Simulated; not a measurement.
# BH₄ (doublet): PBE, r2SCAN, PBE0 over a scan of the distance H1–H2 along a hydrogen transfer, cc-pVDZ, part 2 of 4

Gaussian basis; cc-pVDZ, all electrons in the functionals. Earlier steps stand in the parts before.

## (13) r2SCAN, 0.826 Å

in.yaml

```yaml
crystal:
  periodic: [false, false, false]
  atoms:
    - {symbol: H, position_ang: [-2.269273, 0.000000, 0.000000]}
    - {symbol: H, position_ang: [-1.443273, 0.000000, 0.000000]}
    - {symbol: B, position_ang: [0.211727, 0.000000, 0.000000]}
    - {symbol: H, position_ang: [0.720800, 0.000000, 1.077008]}
    - {symbol: H, position_ang: [0.720800, 0.000000, -1.077008]}
basis:
  gaussian: {orbitals: cc-pVDZ}
magnetization: {spin_polarized: true, initial_magnetization: 1}
hamiltonian: {xc: {name: r2SCAN}}
output: {forces: true}
```

Command:

```bash
> dft run in.yaml --threads 1 --pin off --events-out ev --progress --plain --max-ram 4096MiB --backend cpu
```

Log:

```text
Functional definition: r2SCAN
  name "r2SCAN"
  cite "Furness, Kaplan, Ning, Perdew & Sun, J. Phys. Chem. Lett. 11, 8208 (2020) doi:10.1021/acs.jpclett.0c02405"
  cite "Furness, Kaplan, Ning, Perdew & Sun, J. Phys. Chem. Lett. 11, 9248 (2020) doi:10.1021/acs.jpclett.0c03077"
  parent r2scan
  parameter k0 = 0.174
  parameter k1 = 0.065
  parameter a1 = 4.9479
  exchange = r2scan_x(k0 = k0, k1 = k1, a1 = a1)
  correlation = r2scan_c
386 factors; their error is unknown
mean field evaluation 1: about -735.9669 eV, gradient 7.4e0 eV
mean field evaluation 2: about -736.3802 eV, gradient 3.5e0 eV
mean field evaluation 4: about -736.4790 eV, gradient 2.1e-1 eV
mean field evaluation 8: about -736.4632 eV, gradient 1.4e-2 eV
mean field evaluation 16: about -736.4632 eV, gradient 3.7e-5 eV
mean field evaluation 32: about -735.3871 eV, gradient 6.4e0 eV
mean field -736.46324463 eV, -27.0645250476 hartree, gradient 1.4e-5 eV, S^2 0.758697; 4 other end points of the search recorded, 0 dependent functions left out
the calculation of the forces begins
reference -736.46325448 eV, -27.0645254094 hartree; 5, 4 occupied and 29, 30 virtual orbitals, 386 factors
Total energy: -736.46325448 eV, -27.0645254094 hartree
Atom 0 at    -2.269273     0.000000     0.000000 Å, force    -0.689157    -0.000000    -0.000000 eV/Å
Atom 1 at    -1.443273     0.000000     0.000000 Å, force     0.224342     0.000000    -0.000000 eV/Å
Atom 2 at     0.211727     0.000000     0.000000 Å, force     0.056962     0.000000     0.000000 eV/Å
Atom 3 at     0.720800     0.000000     1.077008 Å, force     0.203927    -0.000000     0.229329 eV/Å
Atom 4 at     0.720800     0.000000    -1.077008 Å, force     0.203927    -0.000000    -0.229329 eV/Å
Dipole moment:     0.165505    -0.000000     0.000000 e Å
```

Run time: 1.8 s. Hardware: 1 thread of AMD EPYC 7R13, shared host.

From the report: ⟨S²⟩ of the determinant 0.759 (pure doublet: 0.75).

From 0.745 Å: -6.7 kJ/mol.

## (14) r2SCAN, 0.907 Å

in.yaml

```yaml
crystal:
  periodic: [false, false, false]
  atoms:
    - {symbol: H, position_ang: [-2.274774, 0.000000, 0.000000]}
    - {symbol: H, position_ang: [-1.367774, 0.000000, 0.000000]}
    - {symbol: B, position_ang: [0.206226, 0.000000, 0.000000]}
    - {symbol: H, position_ang: [0.715299, 0.000000, 1.077008]}
    - {symbol: H, position_ang: [0.715299, 0.000000, -1.077008]}
basis:
  gaussian: {orbitals: cc-pVDZ}
magnetization: {spin_polarized: true, initial_magnetization: 1}
hamiltonian: {xc: {name: r2SCAN}}
output: {forces: true}
```

Launched as before.

Log:

```text
Functional definition: r2SCAN
  name "r2SCAN"
  cite "Furness, Kaplan, Ning, Perdew & Sun, J. Phys. Chem. Lett. 11, 8208 (2020) doi:10.1021/acs.jpclett.0c02405"
  cite "Furness, Kaplan, Ning, Perdew & Sun, J. Phys. Chem. Lett. 11, 9248 (2020) doi:10.1021/acs.jpclett.0c03077"
  parent r2scan
  parameter k0 = 0.174
  parameter k1 = 0.065
  parameter a1 = 4.9479
  exchange = r2scan_x(k0 = k0, k1 = k1, a1 = a1)
  correlation = r2scan_c
386 factors; their error is unknown
mean field evaluation 1: about -735.9686 eV, gradient 7.3e0 eV
mean field evaluation 2: about -736.3480 eV, gradient 3.9e0 eV
mean field evaluation 4: about -736.4781 eV, gradient 2.3e-1 eV
mean field evaluation 8: about -736.4624 eV, gradient 3.1e-3 eV
mean field evaluation 16: about -736.4624 eV, gradient 1.4e-5 eV
mean field evaluation 32: about -736.3524 eV, gradient 9.9e-1 eV
mean field -736.46237546 eV, -27.0644931060 hartree, gradient 1.4e-5 eV, S^2 0.760344; 4 other end points of the search recorded, 0 dependent functions left out
the calculation of the forces begins
reference -736.46238525 eV, -27.0644934658 hartree; 5, 4 occupied and 29, 30 virtual orbitals, 386 factors
Total energy: -736.46238525 eV, -27.0644934658 hartree
Atom 0 at    -2.274774     0.000000     0.000000 Å, force     0.051552    -0.000000     0.000000 eV/Å
Atom 1 at    -1.367774     0.000000     0.000000 Å, force    -0.095965     0.000000     0.000000 eV/Å
Atom 2 at     0.206226     0.000000     0.000000 Å, force    -0.385683     0.000000    -0.000000 eV/Å
Atom 3 at     0.715299     0.000000     1.077008 Å, force     0.215048     0.000000     0.211251 eV/Å
Atom 4 at     0.715299     0.000000    -1.077008 Å, force     0.215048     0.000000    -0.211251 eV/Å
Dipole moment:     0.199176    -0.000000    -0.000000 e Å
```

Run time: 1.8 s. Hardware: 1 thread of AMD EPYC 7R13, shared host.

From the report: ⟨S²⟩ of the determinant 0.760 (pure doublet: 0.75).

From 0.745 Å: -6.6 kJ/mol.

## (15) r2SCAN, 0.988 Å

in.yaml

```yaml
crystal:
  periodic: [false, false, false]
  atoms:
    - {symbol: H, position_ang: [-2.280274, 0.000000, 0.000000]}
    - {symbol: H, position_ang: [-1.292274, 0.000000, 0.000000]}
    - {symbol: B, position_ang: [0.200726, 0.000000, 0.000000]}
    - {symbol: H, position_ang: [0.709799, 0.000000, 1.077008]}
    - {symbol: H, position_ang: [0.709799, 0.000000, -1.077008]}
basis:
  gaussian: {orbitals: cc-pVDZ}
magnetization: {spin_polarized: true, initial_magnetization: 1}
hamiltonian: {xc: {name: r2SCAN}}
```

Launched as before.

Log, cut to the lines that bear on the results:

```text
Functional definition: r2SCAN
  name "r2SCAN"
  cite "Furness, Kaplan, Ning, Perdew & Sun, J. Phys. Chem. Lett. 11, 8208 (2020) doi:10.1021/acs.jpclett.0c02405"
  cite "Furness, Kaplan, Ning, Perdew & Sun, J. Phys. Chem. Lett. 11, 9248 (2020) doi:10.1021/acs.jpclett.0c03077"
  parent r2scan
[...]
386 factors; their error is unknown
[...]
mean field -736.46436999 eV, -27.0645664035 hartree, gradient 1.6e-5 eV, S^2 0.760610; 4 other end points of the search recorded, 0 dependent functions left out
reference -736.46437966 eV, -27.0645667588 hartree; 5, 4 occupied and 29, 30 virtual orbitals, 386 factors
Total energy: -736.46437966 eV, -27.0645667588 hartree
```

Run time: 1.7 s. Hardware: 1 thread of AMD EPYC 7R13, shared host.

From the report: ⟨S²⟩ of the determinant 0.761 (pure doublet: 0.75).

From 0.745 Å: -6.8 kJ/mol.

## (16) r2SCAN, 1.068 Å

in.yaml

```yaml
crystal:
  periodic: [false, false, false]
  atoms:
    - {symbol: H, position_ang: [-2.285707, 0.000000, 0.000000]}
    - {symbol: H, position_ang: [-1.217707, 0.000000, 0.000000]}
    - {symbol: B, position_ang: [0.195293, 0.000000, 0.000000]}
    - {symbol: H, position_ang: [0.704366, 0.000000, 1.077008]}
    - {symbol: H, position_ang: [0.704366, 0.000000, -1.077008]}
basis:
  gaussian: {orbitals: cc-pVDZ}
magnetization: {spin_polarized: true, initial_magnetization: 1}
hamiltonian: {xc: {name: r2SCAN}}
output: {forces: true}
```

Same command.

Log:

```text
Functional definition: r2SCAN
  name "r2SCAN"
  cite "Furness, Kaplan, Ning, Perdew & Sun, J. Phys. Chem. Lett. 11, 8208 (2020) doi:10.1021/acs.jpclett.0c02405"
  cite "Furness, Kaplan, Ning, Perdew & Sun, J. Phys. Chem. Lett. 11, 9248 (2020) doi:10.1021/acs.jpclett.0c03077"
  parent r2scan
  parameter k0 = 0.174
  parameter k1 = 0.065
  parameter a1 = 4.9479
  exchange = r2scan_x(k0 = k0, k1 = k1, a1 = a1)
  correlation = r2scan_c
386 factors; their error is unknown
mean field evaluation 1: about -735.9507 eV, gradient 7.6e0 eV
mean field evaluation 2: about -736.2897 eV, gradient 5.1e0 eV
mean field evaluation 4: about -736.5133 eV, gradient 2.1e-1 eV
mean field evaluation 8: about -736.4967 eV, gradient 1.8e-2 eV
mean field evaluation 16: about -734.0180 eV, gradient 9.4e0 eV
mean field -736.49670853 eV, -27.0657548229 hartree, gradient 4.4e-5 eV, S^2 0.759227; 4 other end points of the search recorded, 0 dependent functions left out
the calculation of the forces begins
reference -736.49671809 eV, -27.0657551746 hartree; 5, 4 occupied and 29, 30 virtual orbitals, 386 factors
Total energy: -736.49671809 eV, -27.0657551746 hartree
Atom 0 at    -2.285707     0.000000     0.000000 Å, force    -0.040185    -0.000000    -0.000000 eV/Å
Atom 1 at    -1.217707     0.000000     0.000000 Å, force     0.580570     0.000000    -0.000000 eV/Å
Atom 2 at     0.195293     0.000000     0.000000 Å, force    -1.103685     0.000000     0.000000 eV/Å
Atom 3 at     0.704366     0.000000     1.077008 Å, force     0.281650    -0.000000     0.166303 eV/Å
Atom 4 at     0.704366     0.000000    -1.077008 Å, force     0.281650    -0.000000    -0.166303 eV/Å
Dipole moment:     0.222313    -0.000000    -0.000000 e Å
```

Wall time 1.7 s (1 thread of AMD EPYC 7R13, shared host).

From the report: ⟨S²⟩ of the determinant 0.759 (pure doublet: 0.75).

From 0.745 Å: -9.9 kJ/mol.

## (17) r2SCAN, 1.149 Å

in.yaml

```yaml
crystal:
  periodic: [false, false, false]
  atoms:
    - {symbol: H, position_ang: [-2.291207, 0.000000, 0.000000]}
    - {symbol: H, position_ang: [-1.142207, 0.000000, 0.000000]}
    - {symbol: B, position_ang: [0.189793, 0.000000, 0.000000]}
    - {symbol: H, position_ang: [0.698866, 0.000000, 1.077008]}
    - {symbol: H, position_ang: [0.698866, 0.000000, -1.077008]}
basis:
  gaussian: {orbitals: cc-pVDZ}
magnetization: {spin_polarized: true, initial_magnetization: 1}
hamiltonian: {xc: {name: r2SCAN}}
output: {forces: true}
```

Launched as before.

Log:

```text
Functional definition: r2SCAN
  name "r2SCAN"
  cite "Furness, Kaplan, Ning, Perdew & Sun, J. Phys. Chem. Lett. 11, 8208 (2020) doi:10.1021/acs.jpclett.0c02405"
  cite "Furness, Kaplan, Ning, Perdew & Sun, J. Phys. Chem. Lett. 11, 9248 (2020) doi:10.1021/acs.jpclett.0c03077"
  parent r2scan
  parameter k0 = 0.174
  parameter k1 = 0.065
  parameter a1 = 4.9479
  exchange = r2scan_x(k0 = k0, k1 = k1, a1 = a1)
  correlation = r2scan_c
386 factors; their error is unknown
mean field evaluation 1: about -735.9502 eV, gradient 8.0e0 eV
mean field evaluation 2: about -736.2914 eV, gradient 5.6e0 eV
mean field evaluation 4: about -736.5648 eV, gradient 1.9e-1 eV
mean field evaluation 8: about -736.5486 eV, gradient 1.5e-2 eV
mean field evaluation 16: about -736.3263 eV, gradient 2.1e0 eV
mean field -736.54858347 eV, -27.0676611920 hartree, gradient 3.4e-5 eV, S^2 0.757018; 1 other end points of the search recorded, 0 dependent functions left out
the calculation of the forces begins
reference -736.54859299 eV, -27.0676615417 hartree; 5, 4 occupied and 29, 30 virtual orbitals, 386 factors
Total energy: -736.54859299 eV, -27.0676615417 hartree
Atom 0 at    -2.291207     0.000000     0.000000 Å, force    -0.280805     0.000000    -0.000000 eV/Å
Atom 1 at    -1.142207     0.000000     0.000000 Å, force     0.612202    -0.000000    -0.000000 eV/Å
Atom 2 at     0.189793     0.000000     0.000000 Å, force    -0.994382    -0.000000     0.000000 eV/Å
Atom 3 at     0.698866     0.000000     1.077008 Å, force     0.331493     0.000000     0.143073 eV/Å
Atom 4 at     0.698866     0.000000    -1.077008 Å, force     0.331493     0.000000    -0.143073 eV/Å
Dipole moment:     0.211308     0.000000    -0.000000 e Å
```

Run time: 0.97 s. Hardware: 1 thread of AMD EPYC 7R13, shared host.

From the report: ⟨S²⟩ of the determinant 0.757 (pure doublet: 0.75).

From 0.745 Å: -14.9 kJ/mol.

## (18) r2SCAN, 1.230 Å

in.yaml

```yaml
crystal:
  periodic: [false, false, false]
  atoms:
    - {symbol: H, position_ang: [-2.296708, 0.000000, 0.000000]}
    - {symbol: H, position_ang: [-1.066708, 0.000000, 0.000000]}
    - {symbol: B, position_ang: [0.184292, 0.000000, 0.000000]}
    - {symbol: H, position_ang: [0.693365, 0.000000, 1.077008]}
    - {symbol: H, position_ang: [0.693365, 0.000000, -1.077008]}
basis:
  gaussian: {orbitals: cc-pVDZ}
magnetization: {spin_polarized: true, initial_magnetization: 1}
hamiltonian: {xc: {name: r2SCAN}}
output: {forces: true}
```

Same command.

Log:

```text
Functional definition: r2SCAN
  name "r2SCAN"
  cite "Furness, Kaplan, Ning, Perdew & Sun, J. Phys. Chem. Lett. 11, 8208 (2020) doi:10.1021/acs.jpclett.0c02405"
  cite "Furness, Kaplan, Ning, Perdew & Sun, J. Phys. Chem. Lett. 11, 9248 (2020) doi:10.1021/acs.jpclett.0c03077"
  parent r2scan
  parameter k0 = 0.174
  parameter k1 = 0.065
  parameter a1 = 4.9479
  exchange = r2scan_x(k0 = k0, k1 = k1, a1 = a1)
  correlation = r2scan_c
386 factors; their error is unknown
mean field evaluation 1: about -735.9133 eV, gradient 8.5e0 eV
mean field evaluation 2: about -736.2698 eV, gradient 6.2e0 eV
mean field evaluation 4: about -736.5940 eV, gradient 1.5e-1 eV
mean field evaluation 8: about -736.5782 eV, gradient 1.2e-2 eV
mean field -736.57820875 eV, -27.0687499011 hartree, gradient 2.5e-5 eV, S^2 0.754983; 0 other end points of the search recorded, 0 dependent functions left out
the calculation of the forces begins
reference -736.57821826 eV, -27.0687502504 hartree; 5, 4 occupied and 29, 30 virtual orbitals, 386 factors
Total energy: -736.57821826 eV, -27.0687502504 hartree
Atom 0 at    -2.296708     0.000000     0.000000 Å, force    -0.448598     0.000000    -0.000000 eV/Å
Atom 1 at    -1.066708     0.000000     0.000000 Å, force    -0.008058    -0.000000    -0.000000 eV/Å
Atom 2 at     0.184292     0.000000     0.000000 Å, force    -0.314266     0.000000     0.000000 eV/Å
Atom 3 at     0.693365     0.000000     1.077008 Å, force     0.385461    -0.000000     0.121680 eV/Å
Atom 4 at     0.693365     0.000000    -1.077008 Å, force     0.385461    -0.000000    -0.121680 eV/Å
Dipole moment:     0.189502     0.000000    -0.000000 e Å
```

Wall time 0.97 s (1 thread of AMD EPYC 7R13, shared host).

From the report: ⟨S²⟩ of the determinant 0.755 (pure doublet: 0.75).

From 0.745 Å: -17.8 kJ/mol.

## (19) r2SCAN, 1.311 Å

in.yaml

```yaml
crystal:
  periodic: [false, false, false]
  atoms:
    - {symbol: H, position_ang: [-2.302209, 0.000000, 0.000000]}
    - {symbol: H, position_ang: [-0.991209, 0.000000, 0.000000]}
    - {symbol: B, position_ang: [0.178791, 0.000000, 0.000000]}
    - {symbol: H, position_ang: [0.687865, 0.000000, 1.077008]}
    - {symbol: H, position_ang: [0.687865, 0.000000, -1.077008]}
basis:
  gaussian: {orbitals: cc-pVDZ}
magnetization: {spin_polarized: true, initial_magnetization: 1}
hamiltonian: {xc: {name: r2SCAN}}
```

The command is unchanged.

Log, cut to the lines that bear on the results:

```text
Functional definition: r2SCAN
  name "r2SCAN"
  cite "Furness, Kaplan, Ning, Perdew & Sun, J. Phys. Chem. Lett. 11, 8208 (2020) doi:10.1021/acs.jpclett.0c02405"
  cite "Furness, Kaplan, Ning, Perdew & Sun, J. Phys. Chem. Lett. 11, 9248 (2020) doi:10.1021/acs.jpclett.0c03077"
  parent r2scan
[...]
386 factors; their error is unknown
[...]
mean field -736.52437116 eV, -27.0667714059 hartree, gradient 7.5e-5 eV, S^2 0.753467; 0 other end points of the search recorded, 0 dependent functions left out
reference -736.52438070 eV, -27.0667717564 hartree; 5, 4 occupied and 29, 30 virtual orbitals, 386 factors
Total energy: -736.52438070 eV, -27.0667717564 hartree
```

Run time: 0.88 s. Hardware: 1 thread of AMD EPYC 7R13, shared host.

From the report: ⟨S²⟩ of the determinant 0.753 (pure doublet: 0.75).

From 0.745 Å: -12.6 kJ/mol.

## (20) PBE0, 0.693 Å

in.yaml

```yaml
crystal:
  periodic: [false, false, false]
  atoms:
    - {symbol: H, position_ang: [-2.260241, 0.000000, 0.000000]}
    - {symbol: H, position_ang: [-1.567241, 0.000000, 0.000000]}
    - {symbol: B, position_ang: [0.220759, 0.000000, 0.000000]}
    - {symbol: H, position_ang: [0.729832, 0.000000, 1.077008]}
    - {symbol: H, position_ang: [0.729832, 0.000000, -1.077008]}
basis:
  gaussian: {orbitals: cc-pVDZ}
magnetization: {spin_polarized: true, initial_magnetization: 1}
hamiltonian: {xc: {name: PBE0}}
output: {forces: true, orbitals: {seedname: orbitals}}
```

Same command.

Log:

```text
Functional definition: PBE0
  name "PBE0"
  cite "Adamo & Barone, J. Chem. Phys. 110, 6158 (1999) doi:10.1063/1.478522"
  cite "Perdew, Burke & Ernzerhof, Phys. Rev. Lett. 77, 3865 (1996) doi:10.1103/PhysRevLett.77.3865"
  parent pbe
  parameter a = 0.25
  parameter kappa = 0.804
  parameter beta = 0.06672455060314922
  exchange = (1 - a)*pbe_x(kappa = kappa, mu = beta*pi^2/3) + a*exact_x
  correlation = pbe_c(beta = beta)
302 factors; integrals over basis functions are off by at most 1.2e-3 eV
mean field evaluation 1: about -735.2834 eV, gradient 6.1e0 eV
mean field evaluation 2: about -735.5838 eV, gradient 1.9e0 eV
mean field evaluation 4: about -735.6159 eV, gradient 1.3e-1 eV
mean field evaluation 8: about -735.6144 eV, gradient 1.0e-3 eV
mean field evaluation 16: about -735.2788 eV, gradient 2.8e0 eV
mean field -735.61439234 eV, -27.0333303011 hartree, gradient 1.5e-5 eV, S^2 0.753776; 1 other end points of the search recorded, 0 dependent functions left out
the calculation of the forces begins
reference -735.61441329 eV, -27.0333310711 hartree; 5, 4 occupied and 29, 30 virtual orbitals, 302 factors
Total energy: -735.61441329 eV, -27.0333310711 hartree
Atom 0 at    -2.260241     0.000000     0.000000 Å, force    -4.624199     0.000000     0.000000 eV/Å
Atom 1 at    -1.567241     0.000000     0.000000 Å, force     3.722349    -0.000000     0.000000 eV/Å
Atom 2 at     0.220759     0.000000     0.000000 Å, force     0.477009     0.000000     0.000000 eV/Å
Atom 3 at     0.729832     0.000000     1.077008 Å, force     0.212420     0.000000     0.281717 eV/Å
Atom 4 at     0.729832     0.000000    -1.077008 Å, force     0.212420    -0.000000    -0.281717 eV/Å
Dipole moment:     0.105298     0.000000     0.000000 e Å
```

Wall time 0.64 s (1 thread of AMD EPYC 7R13, shared host).

From the report: ⟨S²⟩ of the determinant 0.754 (pure doublet: 0.75).

(Part 2 of 4 ends here.)
